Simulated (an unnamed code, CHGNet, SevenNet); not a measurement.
2H MoSe2: properties by level of theory

Reference values: lattice constant a 3.289 Å (measured, 300 K, not corrected to a static lattice; as tabulated in arXiv:1605.07067); lattice parameter c 12.927 Å (measured, 300 K, not corrected to a static lattice; as tabulated in arXiv:1605.07067).

```
level (code)              lattice parameter a (Å)  c axis length (Å)
------------------------  -----------------------  -----------------
CHGNet 0.3.0 (CHGNet)                       3.325             17.973
SevenNet-l3i5 (SevenNet)                    3.328             14.711
PBE-D3(BJ) (unnamed code)                         3.277             12.731
rVV10 (unnamed code)                                  …                  …
HSE06 (unnamed code)                              3.282             14.597
```

What belongs in the gaps?


- rVV10 (unnamed code), lattice parameter a (Å): 3.356
- rVV10 (unnamed code), c axis length (Å): 13.121

Differences from the reference values (errors of the level alone only where the reference is corrected to a static lattice):

```csv
level,lattice constant a (%),lattice parameter c (%)
CHGNet 0.3.0,+1.09,+39
SevenNet-l3i5,+1.19,+13.8
PBE-D3(BJ),-0.36,-1.52
rVV10,+2.04,+1.50
HSE06,-0.21,+12.9
```

Nearest: lattice constant a, not ranked (reference at room or unstated temperature); lattice parameter c, not ranked (reference at room or unstated temperature).

Machine-learned potentials (CHGNet 0.3.0, SevenNet-l3i5) are trained on PBE and PBE+U data without a dispersion term, which matters for the spacing of layers; the data may include these solids.

Caveats: the cell comes from a level without a dispersion term, which matters for the spacing of layers, chains or molecules (HSE06); the cell moved over 20 % in volume from its start (CHGNet 0.3.0), as the layers drifted apart to about the edge of the potential's cutoff, so that its c is set by that range and isn't a bound layer spacing. The unnamed code's density-functional and Hartree–Fock values are scalar-relativistic unless marked +SOC, with PAW data made under PBE.

Differences are worked out from the printed values.

Computed values are for the static lattice.
